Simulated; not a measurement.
# SO+ (quartet): one geometry, many settings at distance O1–S2 = 1.818 Å, part 2 of 2

Gaussian basis; the settings change from run to run. Earlier steps stand in the parts before.

## (8) CCSDT(Q)/B on UHF/6-31G

in.yaml reads:

```yaml
crystal:
  periodic: [false, false, false]
  atoms:
    - {symbol: O, position_ang: [0.000000, 0.000000, 0.000000]}
    - {symbol: S, position_ang: [0.000000, 0.000000, 1.818000]}
basis:
  gaussian: {orbitals: 6-31G}
total_charge: 1
magnetization: {spin_polarized: true, initial_magnetization: 3}
correlation: {method: ccsdt_q_b, electrons: all}
accuracy: high
```

Run with:

```
$ dft run in.yaml --threads 1 --pin off --events-out ev --progress --plain --max-ram 2393MiB
```

The program printed:

```text
Functional definition: HF
  name "HF"
  cite "Fock, Z. Phys. 61, 126 (1930) doi:10.1007/BF01340294"
  parent pbe
  exchange = exact_x
  correlation = 0
399 factors; integrals over basis functions are off by at most 3.7e-9 eV
mean field evaluation 1: about -12836.7718 eV, gradient 2.3e1 eV
mean field evaluation 2: about -12836.9245 eV, gradient 2.3e1 eV
mean field evaluation 4: about -12839.6476 eV, gradient 1.7e0 eV
mean field evaluation 8: about -12839.7973 eV, gradient 3.3e-1 eV
mean field evaluation 16: about -12839.7131 eV, gradient 2.5e0 eV
mean field evaluation 32: about -12836.7725 eV, gradient 2.3e1 eV
mean field evaluation 64: about -12839.7850 eV, gradient 3.3e-1 eV
mean field evaluation 96: about -12839.7966 eV, gradient 1.1e-1 eV
mean field evaluation 128: about -12828.5182 eV, gradient 2.3e1 eV
mean field evaluation 160: about -12839.8337 eV, gradient 5.9e-9 eV
mean field evaluation 192: about -12837.4084 eV, gradient 2.3e-8 eV
mean field evaluation 224: about -12839.8323 eV, gradient 2.5e-1 eV
mean field evaluation 256: about -12839.7589 eV, gradient 1.3e0 eV
mean field evaluation 288: about -12839.4636 eV, gradient 7.4e-1 eV
mean field evaluation 320: about -12839.8337 eV, gradient 3.7e-4 eV
mean field evaluation 352: about -12836.9611 eV, gradient 2.1e0 eV
mean field evaluation 384: about -12837.9469 eV, gradient 6.8e-1 eV
mean field evaluation 416: about -12836.1506 eV, gradient 3.4e-2 eV
mean field evaluation 448: about -12837.7027 eV, gradient 2.1e1 eV
mean field evaluation 480: about -12839.7941 eV, gradient 1.4e-1 eV
mean field evaluation 512: about -12839.7961 eV, gradient 1.1e-1 eV
mean field evaluation 544: about -12839.7903 eV, gradient 2.0e-1 eV
mean field evaluation 576: about -12839.4617 eV, gradient 1.2e-3 eV
mean field evaluation 608: about -12837.1114 eV, gradient 1.1e-3 eV
mean field evaluation 640: about -12837.1892 eV, gradient 4.9e-2 eV
mean field evaluation 672: about -12837.4084 eV, gradient 2.0e-4 eV
mean field evaluation 704: about -12836.7362 eV, gradient 9.7e0 eV
mean field evaluation 736: about -12833.3198 eV, gradient 1.8e1 eV
mean field evaluation 768: about -12839.8006 eV, gradient 9.0e-2 eV
mean field evaluation 800: about -12839.7237 eV, gradient 1.7e0 eV
mean field evaluation 832: about -12839.7968 eV, gradient 1.0e-1 eV
mean field evaluation 864: about -12839.8111 eV, gradient 1.3e-1 eV
mean field evaluation 896: about -12839.7751 eV, gradient 9.2e-1 eV
mean field evaluation 928: about -12839.8048 eV, gradient 1.4e-1 eV
mean field evaluation 960: about -12839.4610 eV, gradient 8.5e-2 eV
mean field evaluation 992: about -12839.7929 eV, gradient 1.6e-1 eV
mean field evaluation 1024: about -12839.7983 eV, gradient 9.9e-2 eV
mean field -12839.83374071 eV, -471.8551868194 hartree, gradient 7.4e-8 eV, S^2 3.863978; 16 other end points of the search recorded, 0 dependent functions left out
determinant -12839.83374071 eV, -471.8551868194 hartree, with singles and doubles -12843.89172907 eV, -472.0043151409 hartree
determinant -12839.46171395 eV, -471.8415150879 hartree, with singles and doubles -12843.85671153 eV, -472.0030282699 hartree
determinant -12839.42585704 eV, -471.8401973707 hartree, with singles and doubles -12843.82021984 eV, -472.0016872252 hartree
determinant -12837.96843323 eV, -471.7866380337 hartree, with singles and doubles -12841.81617517 eV, -471.9280399420 hartree
determinant -12837.40844940 eV, -471.7660590075 hartree, with singles and doubles -12840.46496067 eV, -471.8783837248 hartree
determinant -12837.18922391 eV, -471.7580026193 hartree, with singles and doubles -12840.29606637 eV, -471.8721769738 hartree
determinant -12837.11142004 eV, -471.7551433798 hartree, with singles and doubles -12839.79207056 eV, -471.8536554693 hartree
determinant -12839.83374071 eV, -471.8551868194 hartree, with singles and doubles -12843.89935898 eV, -472.0045955350 hartree
determinant -12839.46171395 eV, -471.8415150879 hartree, with singles and doubles -12843.80509047 eV, -472.0011312310 hartree
determinant -12839.42585704 eV, -471.8401973707 hartree, with singles and doubles -12843.80504161 eV, -472.0011294355 hartree
reference -12839.83374071 eV, -471.8551868194 hartree; 13, 10 occupied and 9, 12 virtual orbitals, 399 factors
second order -3.18938631 eV of doubles, -0.00000000 eV of singles
cycle   1  -3.40614309 eV  change   -2.2e-1 eV  update   9.7e-2
cycle   2  -3.75351884 eV  change   -3.5e-1 eV  update   5.7e-2
cycle   3  -4.07460167 eV  change   -3.2e-1 eV  update   5.1e-2
cycle   4  -4.12991818 eV  change   -5.5e-2 eV  update   2.8e-2
cycle   5  -4.17017334 eV  change   -4.0e-2 eV  update   1.5e-2
cycle   6  -4.19478967 eV  change   -2.5e-2 eV  update   8.5e-3
cycle   7  -4.19435891 eV  change    4.3e-4 eV  update   4.6e-3
cycle   8  -4.20113992 eV  change   -6.8e-3 eV  update   2.1e-3
cycle   9  -4.20416669 eV  change   -3.0e-3 eV  update   9.0e-4
cycle  10  -4.20298482 eV  change    1.2e-3 eV  update   5.8e-4
cycle  11  -4.20406599 eV  change   -1.1e-3 eV  update   4.2e-4
cycle  12  -4.20438499 eV  change   -3.2e-4 eV  update   2.3e-4
cycle  13  -4.20449370 eV  change   -1.1e-4 eV  update   1.2e-4
cycle  14  -4.20458061 eV  change   -8.7e-5 eV  update   7.2e-5
cycle  15  -4.20452210 eV  change    5.9e-5 eV  update   3.8e-5
cycle  16  -4.20452523 eV  change   -3.1e-6 eV  update   2.1e-5
cycle  17  -4.20453028 eV  change   -5.0e-6 eV  update   1.2e-5
cycle  18  -4.20453432 eV  change   -4.0e-6 eV  update   7.5e-6
cycle  19  -4.20454401 eV  change   -9.7e-6 eV  update   4.3e-6
cycle  20  -4.20454565 eV  change   -1.6e-6 eV  update   2.0e-6
cycle  21  -4.20454560 eV  change    5.7e-8 eV  update   1.3e-6
cycle  22  -4.20454575 eV  change   -1.5e-7 eV  update   8.2e-7
cycle  23  -4.20454556 eV  change    1.9e-7 eV  update   5.1e-7
cycle  24  -4.20454567 eV  change   -1.0e-7 eV  update   3.0e-7
cycle  25  -4.20454544 eV  change    2.2e-7 eV  update   1.6e-7
cycle  26  -4.20454522 eV  change    2.3e-7 eV  update   1.0e-7
cycle  27  -4.20454516 eV  change    6.0e-8 eV  update   6.4e-8
cycle  28  -4.20454504 eV  change    1.1e-7 eV  update   4.7e-8
cycle  29  -4.20454505 eV  change   -7.3e-9 eV  update   3.5e-8
cycle  30  -4.20454503 eV  change    2.1e-8 eV  update   2.4e-8
cycle  31  -4.20454502 eV  change    4.9e-9 eV  update   1.5e-8
cycle  32  -4.20454502 eV  change    1.5e-9 eV  update   9.3e-9
cycle  33  -4.20454503 eV  change   -4.4e-9 eV  update   6.6e-9
cycle  34  -4.20454503 eV  change   -6.9e-9 eV  update   4.3e-9
cycle  35  -4.20454504 eV  change   -3.5e-9 eV  update   2.2e-9
cycle  36  -4.20454504 eV  change   -1.4e-9 eV  update  9.1e-10
perturbative correction -0.02421137 eV, -0.0008897513 hartree
Total energy: -12844.06249712 eV, -472.0105907509 hartree
```

Wall time 26 s (1 thread of Arm Neoverse V1, shared host); peak memory 0.7 GiB.

From the report: ⟨S²⟩ of the determinant 3.864 (pure quartet: 3.75); correlation -4.2288 eV; T1 0.049; largest double amplitude 0.16.

## (9) BCCD on ROHF/6-31++G**

in.yaml reads:

```yaml
crystal:
  periodic: [false, false, false]
  atoms:
    - {symbol: O, position_ang: [0.000000, 0.000000, 0.000000]}
    - {symbol: S, position_ang: [0.000000, 0.000000, 1.818000]}
basis:
  gaussian: {orbitals: "6-31++G**"}
total_charge: 1
magnetization: {spin_polarized: false, initial_magnetization: 3}
correlation: {method: bccd, electrons: outside_noble_gas}
```

Launched as before.

The program printed (excerpt; [...] marks lines left out):

```text
Functional definition: HF
  name "HF"
  cite "Fock, Z. Phys. 61, 126 (1930) doi:10.1007/BF01340294"
  parent pbe
[...]
361 factors; integrals over basis functions are off by at most 5.5e-4 eV
[...]
mean field -12840.80210719 eV, -471.8907736309 hartree, gradient 6.8e-6 eV, S^2 3.750000; 11 other end points of the search recorded, 0 dependent functions left out
[...]
determinant -12840.80210719 eV, -471.8907736309 hartree, with singles and doubles -12848.20903674 eV, -472.1629732714 hartree
determinant -12840.19505225 eV, -471.8684647735 hartree, with singles and doubles -12848.00434648 eV, -472.1554510429 hartree
determinant -12840.15792918 eV, -471.8671005257 hartree, with singles and doubles -12848.08668957 eV, -472.1584770956 hartree
determinant -12838.43712499 eV, -471.8038621382 hartree, with singles and doubles -12845.82971770 eV, -472.0755349092 hartree
[...]
determinant -12840.80210719 eV, -471.8907736309 hartree, with singles and doubles -12848.23351612 eV, -472.1638728721 hartree
determinant -12840.19505225 eV, -471.8684647735 hartree, with singles and doubles -12848.10907421 eV, -472.1592997163 hartree
determinant -12840.15792918 eV, -471.8671005257 hartree, with singles and doubles -12848.13809659 eV, -472.1603662690 hartree
6 core orbitals not correlated: weight in the atoms' cores, before any rotation towards them, 1.000 or more for the frozen orbitals, at most 0.000 for the correlated occupied ones
reference -12840.80210719 eV, -471.8907736309 hartree; 7, 4 occupied and 29, 32 virtual orbitals, 361 factors
second order -6.31081918 eV of doubles, -0.17499611 eV of singles
cycle   1  -7.37253733 eV  change    5.9e-2 eV  update   3.7e-2
[...]
cycle  12  -7.37476769 eV  change   -1.1e-6 eV  update   8.9e-6
WARN: the results are in doubt because among natural orbitals full CI differs from the method by -0.103 eV
Total energy: -12848.17687488 eV, -472.1617913448 hartree
In doubt: among natural orbitals full CI differs from the method by -0.103 eV
```

Run time: 4.8 s. Hardware: 1 thread of Arm Neoverse V1, shared host.

From the report: correlation -7.3748 eV; largest double amplitude 0.11. Mind the lines of doubt at the end of the log.

## (10) BCCD(T) on UHF/6-31G

in.yaml reads:

```yaml
crystal:
  periodic: [false, false, false]
  atoms:
    - {symbol: O, position_ang: [0.000000, 0.000000, 0.000000]}
    - {symbol: S, position_ang: [0.000000, 0.000000, 1.818000]}
basis:
  gaussian: {orbitals: 6-31G}
total_charge: 1
magnetization: {spin_polarized: true, initial_magnetization: 3}
correlation: {method: bccd_t, electrons: valence}
scf: {lower_state_search: off}
```

The command is unchanged.

The program printed (excerpt; [...] marks lines left out):

```text
Functional definition: HF
  name "HF"
  cite "Fock, Z. Phys. 61, 126 (1930) doi:10.1007/BF01340294"
  parent pbe
[...]
218 factors; integrals over basis functions are off by at most 1.9e-4 eV
[...]
mean field -12839.83354556 eV, -471.8551796475 hartree, gradient 3.0e-6 eV, S^2 3.863969; 0 other end points of the search recorded, 0 dependent functions left out
6 core orbitals not correlated: weight in the atoms' cores, before any rotation towards them, 1.000 or more for the frozen orbitals, at most 0.000 for the correlated occupied ones
reference -12839.83354556 eV, -471.8551796475 hartree; 7, 4 occupied and 9, 12 virtual orbitals, 218 factors
second order -3.08337588 eV of doubles, -0.00000000 eV of singles
cycle   1  -3.38835055 eV  change   -3.0e-1 eV  update   9.3e-2
[...]
cycle  16  -3.88975726 eV  change    6.7e-6 eV  update   7.5e-6
perturbative correction -0.15728656 eV, -0.0057801745 hartree
Total energy: -12843.88058938 eV, -472.0039057649 hartree
Checks for a lower state left out: stability, starts, cluster_reference, orbital_swaps, neighbouring_geometries, increment
```

It took 0.48 s on 1 thread of Arm Neoverse V1, shared host.

From the report: ⟨S²⟩ of the determinant 3.864 (pure quartet: 3.75); correlation -4.0470 eV; largest double amplitude 0.13.

## (11) All runs side by side

Where basis and cores are those of an earlier FCI/6-31G run (-12843.9605 eV), and the records show the same count of frozen orbitals and kind of state, the miss against it is given; a blank cell means that this couldn't be shown. † marks a result that the program doubts.

```csv
level,correlated,functions,energy (eV),from FCI (meV),time
"NEVPT4(SD)(5,4)/STO-3G †",outside noble gas,14,-12701.1287,,0.63 s
"NEVPT4(SD)(3,5)/6-31G",outside noble gas,22,-12843.6268,333.7,2.1 s
"NEVPT2(3,10)/6-31G (excited root 1 of an average)",valence,22,-12838.3171,,3 s
CCSDT(Q)/B on UHF/6-31G,outside noble gas,22,-12843.9617,-1.2,6.5 s
"NEVPT2(7,5)/6-31G*",all,34,-12847.1225,,0.36 s
"CASSCF(5,5)/6-31G (lowest root of an average)",,22,-12839.6837,,0.99 s
CCSDT(Q)/B on UHF/6-31G,all,22,-12844.0625,,26 s
BCCD on ROHF/6-31++G** †,outside noble gas,42,-12848.1769,,4.8 s
BCCD(T) on UHF/6-31G,valence,22,-12843.8806,79.9,0.48 s
```

## (12) Outcome

The summary covers parts 1 to 2.

```
quantity                          value
    runs                              9
quickest     NEVPT2(7,5)/6-31G*, 0.36 s
 slowest  CCSDT(Q)/B on UHF/6-31G, 26 s
```

What this shows: Total energies in different bases, with other cores or another treatment of relativity can't be set against each other. CCSDT(Q)/B on UHF/6-31G took 71 times as long as NEVPT2(7,5)/6-31G*; the jobs differ in more than the method. Among the correlated runs with a miss given, it spans -1 to +334 meV.
